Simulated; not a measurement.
# Si2H6 (singlet): correlated methods under varied settings at distance Si1–H5 along a hydrogen transfer = 1.806 Å

What do other methods and options give for Si2H6 (singlet) at this geometry, and how long do they take?

Program: an electronic-structure code, Gaussian basis. Level of theory: the settings change from run to run. These are calculated values, not measurements.

5 further runs of the same task are left out: 4 that didn't finish, 1 set aside as unsound or not needed.

## (1) What is computed

The geometry derives from fragments relaxed apart (PBE0/def2-TZVP) and kept rigid, so it is no stationary point. A hydrogen atom is moved between rigid fragments.

8 atoms, charge 0, spin multiplicity 1.

Atoms are counted from 1 here; the program's logs count them from 0.

Bond lengths: Si1–H2 1.485 Å, Si1–H3 1.485 Å, Si1–H4 1.485 Å, H5–Si6 1.493 Å, Si6–H7 1.526 Å, Si6–H8 1.526 Å. Angles: H2–Si1–H3 109.5°, H2–Si1–H4 109.5°, H3–Si1–H4 109.5°, H5–Si6–H7 113.7°, H5–Si6–H8 113.7°, H7–Si6–H8 91.2°.

## (2) CCSD on RHF/cc-pVDZ

in.yaml

```yaml
crystal:
  periodic: [false, false, false]
  atoms:
    - {symbol: Si, position_ang: [-1.621097, 0.028327, 0.000000]}
    - {symbol: H, position_ang: [-2.115969, 1.428035, 0.000001]}
    - {symbol: H, position_ang: [-2.115968, -0.671527, 1.212183]}
    - {symbol: H, position_ang: [-2.115969, -0.671527, -1.212182]}
    - {symbol: H, position_ang: [0.184903, 0.028327, 0.000000]}
    - {symbol: Si, position_ang: [1.677903, 0.028327, 0.000000]}
    - {symbol: H, position_ang: [2.290083, -0.845957, 1.090012]}
    - {symbol: H, position_ang: [2.290083, -0.845957, -1.090013]}
basis:
  gaussian: {orbitals: cc-pVDZ}
magnetization: {spin_polarized: false}
correlation: {method: ccsd, electrons: outside_noble_gas}
scf: {lower_state_search: full}
```

The run is started by

```
> dft run in.yaml --threads 1 --pin off --events-out ev --progress --plain --max-ram 2393MiB
```

Log, shortened:

```text
Functional definition: HF
  name "HF"
  cite "Fock, Z. Phys. 61, 126 (1930) doi:10.1007/BF01340294"
  parent pbe
[...]
622 factors; integrals over basis functions are off by at most 1.3e-3 eV
[...]
mean field -15815.31495122 eV, -581.2021044520 hartree, gradient 2.8e-6 eV, S^2 0.000000; 1 other end points of the search recorded, 0 dependent functions left out; unrestricted orbitals would lower it
10 core orbitals not correlated: weight in the atoms' cores, before any rotation towards them, 1.000 or more for the frozen orbitals, at most 0.000 for the correlated occupied ones
reference -15815.31495122 eV, -581.2021044520 hartree; 7, 7 occupied and 49, 49 virtual orbitals, 622 factors
second order -6.10156199 eV of doubles, -0.00000000 eV of singles
cycle   1  -7.16798202 eV  change    -1.1e0 eV  update   9.4e-2
[...]
cycle  11  -7.63429559 eV  change   -9.2e-6 eV  update   1.5e-5
Total energy: -15822.94924681 eV, -581.4826596402 hartree
```

Run time: 2 s. Hardware: 1 thread of AMD EPYC 7R43, shared host.

From the report: correlation -7.6343 eV; T1 0.028; largest double amplitude 0.15.

## (3) HF/6-31G*

in.yaml, as its differences from that of step 2:

```diff
@@ -12,5 +12,5 @@
 basis:
-  gaussian: {orbitals: cc-pVDZ}
-magnetization: {spin_polarized: false}
-correlation: {method: ccsd, electrons: outside_noble_gas}
-scf: {lower_state_search: full}
+  gaussian: {orbitals: "6-31G*"}
+magnetization: {spin_polarized: true, initial_magnetization: 0}
+hamiltonian: {xc: hf}
+output: {orbitals: {seedname: orbitals}}
```

Same command.

Log:

```text
Functional definition: HF
  name "HF"
  cite "Fock, Z. Phys. 61, 126 (1930) doi:10.1007/BF01340294"
  parent pbe
  exchange = exact_x
  correlation = 0
522 factors; integrals over basis functions are off by at most 7.9e-4 eV
mean field evaluation 1: about -15813.1570 eV, gradient 9.8e0 eV
mean field evaluation 2: about -15813.1909 eV, gradient 9.8e0 eV
mean field evaluation 4: about -15814.2820 eV, gradient 1.0e0 eV
mean field evaluation 8: about -15814.2958 eV, gradient 1.5e-3 eV
mean field evaluation 16: about -15814.5701 eV, gradient 3.5e-3 eV
mean field evaluation 32: about -15811.1149 eV, gradient 1.1e1 eV
mean field evaluation 64: about -15814.3227 eV, gradient 1.1e0 eV
mean field evaluation 96: about -15814.1405 eV, gradient 2.9e0 eV
mean field -15814.57011515 eV, -581.1747322313 hartree, gradient 2.7e-5 eV, S^2 0.681566; 3 other end points of the search recorded, 0 dependent functions left out
reference -15814.57011515 eV, -581.1747322313 hartree; 17, 17 occupied and 33, 33 virtual orbitals, 522 factors
Total energy: -15814.57011515 eV, -581.1747322313 hartree
```

Wall time 1.7 s (1 thread of AMD EPYC 7R43, shared host).

From the report: ⟨S²⟩ of the determinant 0.682 (pure singlet: 0.00). The determinant is far from a pure spin state, so its energy mixes those of several spin states (harmless only where they are near-degenerate, as at dissociation).

## (4) CCSD on RHF/STO-3G

in.yaml, as its differences from that of step 3:

```diff
@@ -12,5 +12,7 @@
 basis:
-  gaussian: {orbitals: "6-31G*"}
-magnetization: {spin_polarized: true, initial_magnetization: 0}
-hamiltonian: {xc: hf}
-output: {orbitals: {seedname: orbitals}}
+  gaussian: {orbitals: STO-3G}
+magnetization: {spin_polarized: false}
+correlation: {method: ccsd, electrons: valence}
+accuracy: high
+scf: {omitted_lower_state_checks: [cluster_reference]}
+output: {forces: true}
```

Launched as before.

Log, shortened:

```text
Functional definition: HF
  name "HF"
  cite "Fock, Z. Phys. 61, 126 (1930) doi:10.1007/BF01340294"
  parent pbe
[...]
418 factors; integrals over basis functions are off by at most 1.1e-8 eV
[...]
mean field -15632.86169630 eV, -574.4970710050 hartree, gradient 7.3e-9 eV, S^2 0.000000; 0 other end points of the search recorded, 0 dependent functions left out; unrestricted orbitals would lower it
10 core orbitals not correlated: weight in the atoms' cores, before any rotation towards them, 1.000 or more for the frozen orbitals, at most 0.000 for the correlated occupied ones
reference -15632.86169630 eV, -574.4970710050 hartree; 7, 7 occupied and 7, 7 virtual orbitals, 418 factors
second order -2.66014000 eV of doubles, -0.00000000 eV of singles
cycle   1  -3.44586628 eV  change   -7.9e-1 eV  update   9.9e-2
[...]
cycle  25  -4.05843964 eV  change   2.1e-10 eV  update  1.8e-10
[...]
Total energy: -15636.92013595 eV, -574.6462159109 hartree
Atom 0 at    -1.621097     0.028327     0.000000 Å, force    -0.094398    -0.514895     0.000000 eV/Å
Atom 1 at    -2.115969     1.428035     0.000001 Å, force     0.333673    -0.780746    -0.000000 eV/Å
Atom 2 at    -2.115968    -0.671527     1.212183 Å, force     0.195262     0.404260    -0.688194 eV/Å
Atom 3 at    -2.115969    -0.671527    -1.212182 Å, force     0.195262     0.404260     0.688194 eV/Å
Atom 4 at     0.184903     0.028327     0.000000 Å, force    -3.332137     0.177726     0.000000 eV/Å
Atom 5 at     1.677903     0.028327     0.000000 Å, force     4.696797    -0.686290    -0.000000 eV/Å
Atom 6 at     2.290083    -0.845957     1.090012 Å, force    -0.997230     0.497842    -0.485021 eV/Å
Atom 7 at     2.290083    -0.845957    -1.090013 Å, force    -0.997230     0.497842     0.485021 eV/Å
Dipole moment:    -0.134775     0.072825    -0.000000 e Å
Checks for a lower state left out: cluster_reference
```

It took 0.84 s on 1 thread of AMD EPYC 7R43, shared host.

From the report: correlation -4.0584 eV; T1 0.022; largest double amplitude 0.30.

## (5) BCCD on RHF/cc-pVDZ

in.yaml, as its differences from that of step 4:

```diff
@@ -12,7 +12,4 @@
 basis:
-  gaussian: {orbitals: STO-3G}
+  gaussian: {orbitals: cc-pVDZ, fitting: {mean_field: def2-universal-jkfit}}
 magnetization: {spin_polarized: false}
-correlation: {method: ccsd, electrons: valence}
-accuracy: high
-scf: {omitted_lower_state_checks: [cluster_reference]}
-output: {forces: true}
+correlation: {method: bccd, electrons: outside_noble_gas}
```

The command is unchanged.

Log, shortened:

```text
Functional definition: HF
  name "HF"
  cite "Fock, Z. Phys. 61, 126 (1930) doi:10.1007/BF01340294"
  parent pbe
[...]
364 factors; integrals over basis functions are off by at most 3.7e-1 eV
[...]
mean field -15815.31548410 eV, -581.2021240347 hartree, gradient 2.6e-6 eV, S^2 0.000000; 1 other end points of the search recorded, 0 dependent functions left out; unrestricted orbitals would lower it
[...]
10 core orbitals not correlated: weight in the atoms' cores, before any rotation towards them, 1.000 or more for the frozen orbitals, at most 0.000 for the correlated occupied ones
reference -15815.31548410 eV, -581.2021240347 hartree; 7, 7 occupied and 49, 49 virtual orbitals, 364 factors
second order -6.08251645 eV of doubles, -0.00000000 eV of singles
cycle   1  -7.17790826 eV  change    -1.1e0 eV  update   9.4e-2
[...]
cycle  12  -7.61438502 eV  change    7.3e-7 eV  update   5.2e-6
Total energy: -15822.92986911 eV, -581.4819475228 hartree
```

Wall time 1.9 s (1 thread of AMD EPYC 7R43, shared host).

From the report: correlation -7.6144 eV; largest double amplitude 0.15.

## (6) The runs in one table

```tsv
level	correlated	functions	energy (eV)	time
CCSD on RHF/cc-pVDZ	outside noble gas	66	-15822.9492	2 s
HF/6-31G*		50	-15814.5701	1.7 s
CCSD on RHF/STO-3G	valence	24	-15636.9201	0.84 s
BCCD on RHF/cc-pVDZ	outside noble gas	66	-15822.9299	1.9 s
```

## (7) Outcome

| quantity | value |
| --- | --- |
| runs | 4 |
| quickest | CCSD on RHF/STO-3G, 0.84 s |
| slowest | CCSD on RHF/cc-pVDZ, 2 s |

What this shows: Total energies in different bases, with other cores or another treatment of relativity can't be set against each other. CCSD on RHF/cc-pVDZ took 2 times as long as CCSD on RHF/STO-3G; the jobs differ in more than the method.
